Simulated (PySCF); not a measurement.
**TPSS/cc-pVDZ run of C2H6S (dimethyl sulfide)**

What is the vertical singlet–triplet gap of C2H6S (dimethyl sulfide) at TPSS/cc-pVDZ? The job is set up through a Python script.

The results are computed with PySCF 2.14.0.

4 further runs of the same task are left out: 4 set aside as unsound or not needed.

**The experiment to reproduce.**

From NIST CCCBDB, for the gas: dipole moment 1.5 D.

The runs below are set against these values where they give the same quantity.

## 1. Starting point

C2H6S: 9 atoms, total charge 0, spin state singlet. SMILES: `CSC`. The shape is that of a PBE0-D4/def2-TZVP optimisation.

Bond lengths: C1–S2 1.795 Å, S2–C3 1.795 Å, C1–H4 1.092 Å, C1–H5 1.090 Å, C1–H6 1.092 Å, C3–H7 1.092 Å, C3–H8 1.090 Å, C3–H9 1.092 Å. Some angles: C1–S2–C3 99.4°, S2–C1–H4 111.2°, S2–C1–H5 107.2°, S2–C1–H6 111.2°, S2–C3–H7 111.2°, S2–C3–H8 107.2°, S2–C3–H9 111.2°, H4–C1–H5 108.7°, H4–C1–H6 109.7°, H5–C1–H6 108.7°.

## 2. The energy at TPSS/cc-pVDZ

input.py reads:

```python
from pyscf import gto, dft

molecule = gto.Mole()
molecule.atom = '''
C     -0.897431     1.978354    -1.384224
S      1.561859    -0.350355    -1.579811
C      0.987571    -2.009535     1.322997
H     -2.761457     1.094529    -1.335469
H     -0.764772     3.148284    -3.075340
H     -0.656491     3.182488     0.274199
H     -0.896297    -2.851219     1.342650
H      2.386346    -3.517347     1.450176
H      1.208102    -0.763071     2.952697
'''
molecule.verbose = 4
molecule.basis = 'cc-pvdz'
molecule.unit = 'bohr'
molecule.max_memory = 1860
molecule.build()

mf = dft.RKS(molecule)
mf.xc = 'tpss'
mf.grids.level = 5
mf.conv_tol = 1e-10
mf.kernel()
if not mf.converged:
    mf = mf.newton().run(mf.mo_coeff, mf.mo_occ)

etot = mf.e_tot
print('Final energy', etot)
```

On the command line:

```console
OMP_NUM_THREADS=1 python input.py
```

Log:

```text
PySCF version 2.14.0

[INPUT] num. atoms = 9
[INPUT] num. electrons = 34
[INPUT] charge = 0
[INPUT] spin (= nelec alpha-beta = 2S) = 0
[INPUT] symmetry False subgroup None
[INPUT] Mole.unit = bohr
[INPUT] Symbol           X                Y                Z      unit          X                Y                Z       unit  Magmom
[INPUT]  1 C     -0.474900033573   1.046899851932  -0.732499795609 AA   -0.897431000000   1.978354000000  -1.384224000000 Bohr   0.0
[INPUT]  2 S      0.826500189470  -0.185399881732  -0.835999978761 AA    1.561859000000  -0.350355000000  -1.579811000000 Bohr   0.0
[INPUT]  3 C      0.522600067365  -1.063400126546   0.700099862516 AA    0.987571000000  -2.009535000000   1.322997000000 Bohr   0.0
[INPUT]  4 H     -1.461300113336   0.579199803491  -0.706699760690 AA   -2.761457000000   1.094529000000  -1.335469000000 Bohr   0.0
[INPUT]  5 H     -0.404699913950   1.666000146304  -1.627399843831 AA   -0.764772000000   3.148284000000  -3.075340000000 Bohr   0.0
[INPUT]  6 H     -0.347400076374   1.684100123626   0.145099862057 AA   -0.656491000000   3.182488000000   0.274199000000 Bohr   0.0
[INPUT]  7 H     -0.474299946616  -1.508800118142   0.710499782242 AA   -0.896297000000  -2.851219000000   1.342650000000 Bohr   0.0
[INPUT]  8 H      1.262799920570  -1.861299875298   0.767400091023 AA    2.386346000000  -3.517347000000   1.450176000000 Bohr   0.0
[INPUT]  9 H      0.639300046867  -0.403799783514   1.562499963152 AA    1.208102000000  -0.763071000000   2.952697000000 Bohr   0.0

nuclear repulsion = 111.397065675991
number of shells = 33
number of NR pGTOs = 135
number of NR cGTOs = 76
basis = cc-pvdz
ecp = {}

******** <class 'pyscf.dft.rks.RKS'> ********
method = RKS
initial guess = minao
damping factor = 0
level_shift factor = 0
DIIS = <class 'pyscf.scf.diis.CDIIS'>
diis_start_cycle = 1
diis_space = 8
diis_damp = 0
SCF conv_tol = 1e-10
SCF conv_tol_grad = None
SCF max_cycles = 50
direct_scf = True
direct_scf_tol = 1e-13
XC library pyscf.dft.libxc version 7.0.0
    S. Lehtola, C. Steigemann, M. J.T. Oliveira, and M. A.L. Marques.,  SoftwareX 7, 1–5 (2018)
XC functionals = tpss
    J. Tao, J. P. Perdew, V. N. Staroverov, and G. E. Scuseria.,  Phys. Rev. Lett. 91, 146401 (2003)
    J. Tao, J. P. Perdew, V. N. Staroverov, and G. E. Scuseria.,  Phys. Rev. Lett. 91, 146401 (2003)
radial grids:
    Treutler-Ahlrichs [JCP 102, 346 (1995); DOI:10.1063/1.469408] (M4) radial grids

becke partition: Becke, JCP 88, 2547 (1988); DOI:10.1063/1.454033
pruning grids: <function nwchem_prune>
grids dens level: 5
symmetrized grids: False
atomic radii adjust function: <function treutler_atomic_radii_adjust>
small_rho_cutoff = 0
Set gradient conv threshold to 1e-05
Initial guess from minao.
tot grids = 270248
init E= -478.044051441919
  HOMO = -0.258647142735262  LUMO = -0.0383488326249242  gap/eV = 5.99462
cycle= 1 E= -478.018858840757  delta_E= 0.0252  |g|= 0.327  |ddm|= 2.61
  HOMO = -0.143841715254217  LUMO = 0.0646895087837795  gap/eV = 5.67442
cycle= 2 E= -477.999834508987  delta_E= 0.019  |g|= 0.428  |ddm|= 0.753
  HOMO = -0.176706636957188  LUMO = 0.031006966036748  gap/eV = 5.65218
cycle= 3 E= -478.050447110785  delta_E= -0.0506  |g|= 0.0514  |ddm|= 0.398
  HOMO = -0.184735030318796  LUMO = 0.0261092041989333  gap/eV = 5.73736
cycle= 4 E= -478.051228578795  delta_E= -0.000781  |g|= 0.0147  |ddm|= 0.0802
  HOMO = -0.182554339705908  LUMO = 0.0276142681796232  gap/eV = 5.71898
cycle= 5 E= -478.051292639331  delta_E= -6.41e-05  |g|= 0.00383  |ddm|= 0.0195
  HOMO = -0.183163994351642  LUMO = 0.0273099474451541  gap/eV = 5.72729
cycle= 6 E= -478.051296864866  delta_E= -4.23e-06  |g|= 0.000549  |ddm|= 0.00367
  HOMO = -0.183101829872233  LUMO = 0.0273183756298669  gap/eV = 5.72583
cycle= 7 E= -478.051296951222  delta_E= -8.64e-08  |g|= 7.77e-05  |ddm|= 0.000594
  HOMO = -0.183104205279663  LUMO = 0.0273142342516293  gap/eV = 5.72578
cycle= 8 E= -478.051296953001  delta_E= -1.78e-09  |g|= 7.25e-06  |ddm|= 7.99e-05
  HOMO = -0.183104551981756  LUMO = 0.0273144282582307  gap/eV = 5.72579
cycle= 9 E= -478.051296953023  delta_E= -2.24e-11  |g|= 1.13e-06  |ddm|= 9.41e-06
  HOMO = -0.183104736867353  LUMO = 0.027314307803378  gap/eV = 5.72579
Extra cycle  E= -478.051296953021  delta_E= 2.05e-12  |g|= 1.32e-06  |ddm|= 2.55e-06
converged SCF energy = -478.051296953021
Final energy -478.0512969530214
```

It took 28 s on 1 thread of Arm Neoverse V1, shared host; peak memory 0.4 GiB.

## 3. The triplet, same level

input.py reads:

```python
from pyscf import gto, dft

mol = gto.M(
    atom='''
C     -0.897431     1.978354    -1.384224
S      1.561859    -0.350355    -1.579811
C      0.987571    -2.009535     1.322997
H     -2.761457     1.094529    -1.335469
H     -0.764772     3.148284    -3.075340
H     -0.656491     3.182488     0.274199
H     -0.896297    -2.851219     1.342650
H      2.386346    -3.517347     1.450176
H      1.208102    -0.763071     2.952697
''',
    unit='bohr',
    verbose=3,
    max_memory=1860,
    charge=0,
    spin=2,
    basis='cc-pvdz',
)

ks = dft.UKS(mol)
ks.xc = 'tpss'
ks.conv_tol = 1e-10
ks.grids.level = 5
ks.kernel()
if not ks.converged:
    ks = ks.newton().run(ks.mo_coeff, ks.mo_occ)

e_final = ks.e_tot
print('Final energy', e_final)
```

On the command line:

```console
OMP_NUM_THREADS=1 python input.py
```

Log:

```text
WARN: HOMO -0.0383488326249251 >= LUMO -0.258647142735263

WARN: HOMO 0.0361966110509364 >= LUMO -0.164623380545269

WARN: HOMO -0.00256426746758898 >= LUMO -0.185644346763423

WARN: HOMO -0.00609094580169511 >= LUMO -0.186862444430339

WARN: HOMO -0.00385288437497389 >= LUMO -0.183027347832172

WARN: HOMO -0.00469656760616477 >= LUMO -0.184011854771949

WARN: HOMO -0.00458567360661766 >= LUMO -0.183754066649497

WARN: HOMO -0.00462287140843598 >= LUMO -0.183781993338645

WARN: HOMO -0.00462040934333219 >= LUMO -0.183778151734431

WARN: HOMO -0.0046183262915056 >= LUMO -0.183775489688862

WARN: HOMO -0.00461893284590875 >= LUMO -0.183777265433342

WARN: HOMO -0.00461908897479502 >= LUMO -0.18377717544755

converged SCF energy = -477.854660142308  <S^2> = 2.0034205  2S+1 = 3.0022795
Final energy -477.8546601423079
```

It took 60 s on 1 thread of Arm Neoverse V1, shared host; peak memory 0.46 GiB.

## 4. What came out

Level: TPSS/cc-pVDZ.

```
                                        quantity          value
                           singlet: total energy  -478.05130 Eh
                          singlet: dipole moment         1.51 D
                            singlet: HOMO energy       -4.98 eV
                            singlet: LUMO energy        0.74 eV
                          singlet: HOMO–LUMO gap        5.73 eV
                           triplet: total energy  -477.85466 Eh
                          triplet: dipole moment         1.06 D
     triplet: HOMO energy (highest over α and β)       -0.13 eV
                                   triplet: ⟨S²⟩          2.003
vertical energy of the triplet above the singlet       5.351 eV
```

In words: At this shape the triplet lies 5.35 eV (516 kJ/mol) above the singlet. Mulliken charges (singlet) run from -0.12 on C1 to +0.06 on H5. At TPSS/cc-pVDZ: Experiment gives 1.50 D for the dipole moment (NIST CCCBDB), so the computed value is 0.01 D (0.9 %) too high. Mulliken charges (triplet) run from -0.11 on C1 to +0.04 on H5.
